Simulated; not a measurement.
# AlH2F (quintet): one geometry, many settings

What do other methods and options give for AlH2F (quintet) at this geometry, and how long do they take?

Program: an electronic-structure code, Gaussian basis. Level of theory: the settings change from run to run. These are calculated values, not measurements.

44 further runs of the same task are left out: 16 for a known fault of the program, 11 that didn't finish, 17 set aside as unsound or not needed. Runs told in other sessions of the task aren't counted.

## 1. The system

The geometry is a PBE0/def2-TZVP stationary point (not a proven minimum) of the parent state, kept for this charge and spin.

4 atoms, charge 0, spin multiplicity 5.

Atoms are counted from 1 here; the program's logs count them from 0.

Bond lengths: Al1–F2 1.669 Å, Al1–H3 1.928 Å, Al1–H4 1.928 Å. Angles: F2–Al1–H3 80.3°, F2–Al1–H4 80.3°, H3–Al1–H4 160.7°.

## 2. CCSD(T) on UHF/cc-pVDZ

Contents of in.yaml:

```yaml
crystal:
  periodic: [false, false, false]
  atoms:
    - {symbol: Al, position_ang: [0.000000, 0.000000, 0.674065]}
    - {symbol: F, position_ang: [0.000000, 0.000000, -0.994493]}
    - {symbol: H, position_ang: [0.000000, -1.900804, 0.350451]}
    - {symbol: H, position_ang: [0.000000, 1.900804, 0.350450]}
basis:
  gaussian: {orbitals: cc-pVDZ}
magnetization: {spin_polarized: true, initial_magnetization: 4}
correlation: {method: ccsd_t, electrons: all}
scf: {lower_state_search: off}
```

Started as:

```console
$ dft run in.yaml --threads 1 --pin off --events-out ev --progress --plain --max-ram 2393MiB
```

What it wrote:

```text
Functional definition: HF
  name "HF"
  cite "Fock, Z. Phys. 61, 126 (1930) doi:10.1007/BF01340294"
  parent pbe
  exchange = exact_x
  correlation = 0
these checks for a lower state are left out or cut short: stability, starts, cluster_reference, orbital_swaps, neighbouring_geometries, increment
396 factors; integrals over basis functions are off by at most 1.3e-3 eV
mean field evaluation 1: about -9311.3227 eV, gradient 1.2e1 eV
mean field evaluation 2: about -9311.4022 eV, gradient 1.1e1 eV
mean field evaluation 4: about -9314.0787 eV, gradient 3.3e0 eV
mean field evaluation 8: about -9314.3055 eV, gradient 9.0e-1 eV
mean field evaluation 16: about -9314.3191 eV, gradient 7.7e-6 eV
mean field -9314.31908872 eV, -342.2949130382 hartree, gradient 7.7e-6 eV, S^2 6.002404; 0 other end points of the search recorded, 0 dependent functions left out
reference -9314.31908872 eV, -342.2949130382 hartree; 14, 10 occupied and 28, 32 virtual orbitals, 396 factors
second order -6.09049734 eV of doubles, -0.00000000 eV of singles
cycle   1  -6.03800109 eV  change    5.2e-2 eV  update   7.4e-2
cycle   2  -6.19799851 eV  change   -1.6e-1 eV  update   2.5e-2
cycle   3  -6.26308585 eV  change   -6.5e-2 eV  update   2.0e-2
cycle   4  -6.26137459 eV  change    1.7e-3 eV  update   7.7e-3
cycle   5  -6.26094735 eV  change    4.3e-4 eV  update   3.8e-3
cycle   6  -6.26337442 eV  change   -2.4e-3 eV  update   1.1e-3
cycle   7  -6.26360504 eV  change   -2.3e-4 eV  update   3.7e-4
cycle   8  -6.26357512 eV  change    3.0e-5 eV  update   1.5e-4
cycle   9  -6.26358126 eV  change   -6.1e-6 eV  update   5.5e-5
cycle  10  -6.26358274 eV  change   -1.5e-6 eV  update   1.9e-5
perturbative correction -0.11353525 eV, -0.0041723436 hartree
Total energy: -9320.69620672 eV, -342.5292678021 hartree
Checks for a lower state left out: stability, starts, cluster_reference, orbital_swaps, neighbouring_geometries, increment
```

Run time: 1.3 s. Hardware: 1 thread of Arm Neoverse V2, shared host.

From the report: ⟨S²⟩ of the determinant 6.002 (pure quintet: 6.00); correlation -6.3771 eV; T1 0.016; largest double amplitude 0.04.

## 3. NEVPT2(8,7)/cc-pVDZ

in.yaml: that of step 2 with these lines changed.

```diff
@@ -9,4 +9,4 @@
   gaussian: {orbitals: cc-pVDZ}
-magnetization: {spin_polarized: true, initial_magnetization: 4}
-correlation: {method: ccsd_t, electrons: all}
-scf: {lower_state_search: off}
+magnetization: {spin_polarized: false, initial_magnetization: 4}
+correlation: {method: sc_nevpt2, electrons: outside_noble_gas, active_space: {window: {electrons: 8, orbitals: 7}}}
+output: {forces: true}
```

Launched as before.

What it wrote, shortened:

```text
Functional definition: HF
  name "HF"
  cite "Fock, Z. Phys. 61, 126 (1930) doi:10.1007/BF01340294"
  parent pbe
[...]
396 factors; integrals over basis functions are off by at most 1.3e-3 eV
[...]
mean field -9314.29512569 eV, -342.2940324133 hartree, gradient 1.9e-6 eV, S^2 6.000000; 0 other end points of the search recorded, 0 dependent functions left out
reference -9314.29512569 eV, -342.2940324133 hartree; 14, 10 occupied and 28, 32 virtual orbitals, 396 factors
state -9314.80100794 eV, -342.3126232430 hartree
state -9314.80100794 eV, -342.3126232430 hartree; corrected -9320.07289152 eV, -342.5063613912 hartree
[...]
Total energy: -9320.07289152 eV, -342.5063613912 hartree
Atom 0 at     0.000000     0.000000     0.674065 Å, force     0.000000    -0.000000     2.617553 eV/Å
Atom 1 at     0.000000     0.000000    -0.994493 Å, force    -0.000000     0.000000    -1.848598 eV/Å
Atom 2 at     0.000000    -1.900804     0.350451 Å, force    -0.000000    -1.230071    -0.384478 eV/Å
Atom 3 at     0.000000     1.900804     0.350450 Å, force     0.000000     1.230071    -0.384478 eV/Å
Dipole moment:     0.000000     0.000000     0.269607 e Å
```

It took 1.4 s on 1 thread of Arm Neoverse V2, shared host.

From the report: 48 determinants; active occupations 2.00, 1.99, 1.00, 1.00, 1.00, 1.00, 0.01.

## 4. BCCD(T) on UHF/STO-3G

Contents of in.yaml:

```yaml
crystal:
  periodic: [false, false, false]
  atoms:
    - {symbol: Al, position_ang: [0.000000, 0.000000, 0.674065]}
    - {symbol: F, position_ang: [0.000000, 0.000000, -0.994493]}
    - {symbol: H, position_ang: [0.000000, -1.900804, 0.350451]}
    - {symbol: H, position_ang: [0.000000, 1.900804, 0.350450]}
basis:
  gaussian: {orbitals: STO-3G, fitting: {mean_field: def2-universal-jkfit}}
magnetization: {spin_polarized: true, initial_magnetization: 4}
correlation: {method: bccd_t, electrons: valence}
accuracy: high
output: {forces: true}
```

Same command.

What it wrote, shortened:

```text
Functional definition: HF
  name "HF"
  cite "Fock, Z. Phys. 61, 126 (1930) doi:10.1007/BF01340294"
  parent pbe
[...]
241 factors; integrals over basis functions are off by at most 7.0e-3 eV
[...]
mean field -9191.92969447 eV, -337.7971857582 hartree, gradient 8.3e-9 eV, S^2 6.011190; 6 other end points of the search recorded, 0 dependent functions left out
determinant -9191.92969447 eV, -337.7971857582 hartree, with singles and doubles -9192.97900309 eV, -337.8357471384 hartree
determinant -9189.77294284 eV, -337.7179265976 hartree, with singles and doubles -9190.90675291 eV, -337.7595933492 hartree
determinant -9189.67069786 eV, -337.7141691637 hartree, with singles and doubles -9190.83304304 eV, -337.7568845612 hartree
6 core orbitals not correlated: weight in the atoms' cores, before any rotation towards them, 0.999 or more for the frozen orbitals, at most 0.000 for the correlated occupied ones
reference -9191.92969447 eV, -337.7971857582 hartree; 8, 4 occupied and 2, 6 virtual orbitals, 241 factors
second order -0.69775637 eV of doubles, -0.00000000 eV of singles
cycle   1  -1.02814215 eV  change    2.1e-2 eV  update   2.0e-2
[...]
cycle  24  -1.00903605 eV  change   1.7e-10 eV  update  3.5e-10
perturbative correction -0.12511073 eV, -0.0045977344 hartree
[...]
Total energy: -9193.06384125 eV, -337.8388648836 hartree
Atom 0 at     0.000000     0.000000     0.674065 Å, force     0.000000    -0.000000     2.936414 eV/Å
Atom 1 at     0.000000     0.000000    -0.994493 Å, force    -0.000000    -0.000000    -1.673893 eV/Å
Atom 2 at     0.000000    -1.900804     0.350451 Å, force    -0.000000    -0.862056    -0.631261 eV/Å
Atom 3 at     0.000000     1.900804     0.350450 Å, force     0.000000     0.862056    -0.631261 eV/Å
Dipole moment:    -0.000000     0.000000     0.243698 e Å
```

Run time: 0.63 s. Hardware: 1 thread of Arm Neoverse V2, shared host.

From the report: ⟨S²⟩ of the determinant 6.011 (pure quintet: 6.00); correlation -1.1341 eV; largest double amplitude 0.09.

## 5. BCCD on ROHF/def2-mTZVP

Contents of in.yaml:

```yaml
crystal:
  periodic: [false, false, false]
  atoms:
    - {symbol: Al, position_ang: [0.000000, 0.000000, 0.674065]}
    - {symbol: F, position_ang: [0.000000, 0.000000, -0.994493]}
    - {symbol: H, position_ang: [0.000000, -1.900804, 0.350451]}
    - {symbol: H, position_ang: [0.000000, 1.900804, 0.350450]}
basis:
  gaussian: {orbitals: def2-mTZVP}
magnetization: {spin_polarized: false, initial_magnetization: 4}
correlation: {method: bccd, electrons: outside_noble_gas}
```

The command is unchanged.

What it wrote, shortened:

```text
Functional definition: HF
  name "HF"
  cite "Fock, Z. Phys. 61, 126 (1930) doi:10.1007/BF01340294"
  parent pbe
[...]
412 factors; integrals over basis functions are off by at most 1.1e-3 eV
[...]
mean field -9315.46564619 eV, -342.3370482480 hartree, gradient 8.7e-6 eV, S^2 6.000000; 0 other end points of the search recorded, 0 dependent functions left out
[...]
6 core orbitals not correlated: weight in the atoms' cores, before any rotation towards them, 1.000 or more for the frozen orbitals, at most 0.000 for the correlated occupied ones
reference -9315.46564619 eV, -342.3370482480 hartree; 8, 4 occupied and 33, 37 virtual orbitals, 412 factors
second order -6.08047315 eV of doubles, -0.01112259 eV of singles
cycle   1  -5.91744193 eV  change    1.7e-1 eV  update   7.2e-2
[...]
cycle  11  -6.11021806 eV  change   -6.1e-7 eV  update   7.3e-6
Total energy: -9321.57586424 eV, -342.5615946199 hartree
```

It took 1.1 s on 1 thread of Arm Neoverse V2, shared host.

From the report: correlation -6.1102 eV; largest double amplitude 0.04.

## 6. CCSD(T)/cc-pVDZ

in.yaml: that of step 5 with these lines changed.

```diff
@@ -8,4 +8,7 @@
 basis:
-  gaussian: {orbitals: def2-mTZVP}
-magnetization: {spin_polarized: false, initial_magnetization: 4}
-correlation: {method: bccd, electrons: outside_noble_gas}
+  gaussian: {orbitals: cc-pVDZ}
+magnetization: {spin_polarized: true, initial_magnetization: 4}
+hamiltonian: {xc: {name: r2SCAN}}
+correlation: {method: ccsd_t, electrons: valence}
+accuracy: high
+scf: {omitted_lower_state_checks: [cluster_reference]}
```

Same command.

What it wrote, shortened:

```text
Functional definition: r2SCAN
  name "r2SCAN"
  cite "Furness, Kaplan, Ning, Perdew & Sun, J. Phys. Chem. Lett. 11, 8208 (2020) doi:10.1021/acs.jpclett.0c02405"
  cite "Furness, Kaplan, Ning, Perdew & Sun, J. Phys. Chem. Lett. 11, 9248 (2020) doi:10.1021/acs.jpclett.0c03077"
  parent r2scan
[...]
870 factors; integrals over basis functions are off by at most 3.3e-9 eV
[...]
mean field -9337.07024486 eV, -343.1310026051 hartree, gradient 6.9e-9 eV, S^2 6.003793; 0 other end points of the search recorded, 0 dependent functions left out
6 core orbitals not correlated: weight in the atoms' cores, before any rotation towards them, 1.000 or more for the frozen orbitals, at most 0.000 for the correlated occupied ones
reference -9313.65308631 eV, -342.2704379009 hartree; 8, 4 occupied and 28, 32 virtual orbitals, 870 factors
second order -6.45774317 eV of doubles, -0.42771409 eV of singles
cycle   1  -6.34946864 eV  change    5.2e-1 eV  update   1.0e-1
[...]
cycle  23  -6.66639089 eV  change  -1.8e-10 eV  update  4.7e-10
perturbative correction -0.15400380 eV, -0.0056595353 hartree
Total energy: -9320.47348100 eV, -342.5210827829 hartree
Checks for a lower state left out: cluster_reference
```

Wall time 7 s (1 thread of Arm Neoverse V2, shared host).

From the report: ⟨S²⟩ of the determinant 6.004 (pure quintet: 6.00); correlation -6.8204 eV; T1 0.027; largest double amplitude 0.03. The orbitals are Kohn-Sham ones, so correlation energy and T1 don't compare with those on Hartree-Fock orbitals.

## 7. BCCD(T) on ROHF/cc-pVDZ

Contents of in.yaml:

```yaml
crystal:
  periodic: [false, false, false]
  atoms:
    - {symbol: Al, position_ang: [0.000000, 0.000000, 0.674065]}
    - {symbol: F, position_ang: [0.000000, 0.000000, -0.994493]}
    - {symbol: H, position_ang: [0.000000, -1.900804, 0.350451]}
    - {symbol: H, position_ang: [0.000000, 1.900804, 0.350450]}
basis:
  gaussian: {orbitals: cc-pVDZ}
magnetization: {spin_polarized: false, initial_magnetization: 4}
correlation: {method: bccd_t, electrons: outside_noble_gas}
accuracy: high
output: {forces: true}
```

Same command.

What it wrote, shortened:

```text
Functional definition: HF
  name "HF"
  cite "Fock, Z. Phys. 61, 126 (1930) doi:10.1007/BF01340294"
  parent pbe
[...]
870 factors; integrals over basis functions are off by at most 3.3e-9 eV
[...]
mean field -9314.29542805 eV, -342.2940435247 hartree, gradient 1.9e-8 eV, S^2 6.000000; 0 other end points of the search recorded, 0 dependent functions left out
6 core orbitals not correlated: weight in the atoms' cores, before any rotation towards them, 1.000 or more for the frozen orbitals, at most 0.000 for the correlated occupied ones
reference -9314.29542805 eV, -342.2940435247 hartree; 8, 4 occupied and 28, 32 virtual orbitals, 870 factors
second order -5.89959713 eV of doubles, -0.01285777 eV of singles
cycle   1  -5.87503895 eV  change    3.8e-2 eV  update   7.5e-2
[...]
cycle  24  -6.07866479 eV  change  -1.3e-10 eV  update  9.0e-10
perturbative correction -0.13844250 eV, -0.0050876682 hartree
[...]
Total energy: -9320.51253535 eV, -342.5225180038 hartree
Atom 0 at     0.000000     0.000000     0.674065 Å, force    -0.000000    -0.000000     2.546316 eV/Å
Atom 1 at     0.000000     0.000000    -0.994493 Å, force     0.000000    -0.000000    -1.739580 eV/Å
Atom 2 at     0.000000    -1.900804     0.350451 Å, force    -0.000000    -1.143751    -0.403368 eV/Å
Atom 3 at     0.000000     1.900804     0.350450 Å, force     0.000000     1.143751    -0.403368 eV/Å
Dipole moment:     0.000000     0.000000     0.255298 e Å
```

Run time: 9.5 s. Hardware: 1 thread of Arm Neoverse V2, shared host; peak memory 0.26 GiB.

From the report: correlation -6.2171 eV; largest double amplitude 0.04.

## 8. All runs side by side

Where basis and cores are those of an earlier UCCSDT(Q)/cc-pVDZ run (-9320.5398 eV), and the records show the same count of frozen orbitals and kind of state, the miss against it is given; a blank cell means that this couldn't be shown.

```csv
level,correlated,functions,energy (eV),from UCCSDT(Q) (meV),time
CCSD(T) on UHF/cc-pVDZ,all,42,-9320.6962,,1.3 s
"NEVPT2(8,7)/cc-pVDZ",outside noble gas,42,-9320.0729,466.9,1.4 s
BCCD(T) on UHF/STO-3G,valence,16,-9193.0638,,0.63 s
BCCD on ROHF/def2-mTZVP,outside noble gas,47,-9321.5759,,1.1 s
CCSD(T)/cc-pVDZ (on r2SCAN orbitals),valence,42,-9320.4735,66.4,7 s
BCCD(T) on ROHF/cc-pVDZ,outside noble gas,42,-9320.5125,27.3,9.5 s
```

## 9. Summary of results

| quantity | value |
| --- | --- |
| runs | 6 |
| quickest | BCCD(T) on UHF/STO-3G, 0.63 s |
| slowest | BCCD(T) on ROHF/cc-pVDZ, 9.5 s |

**Reading.** Total energies in different bases, with other cores or another treatment of relativity can't be set against each other. BCCD(T) on ROHF/cc-pVDZ took 15 times as long as BCCD(T) on UHF/STO-3G; the jobs differ in more than the method. Among the correlated runs with a miss given, it spans +27 to +467 meV. Cores frozen from Kohn-Sham orbitals shift the total energy.
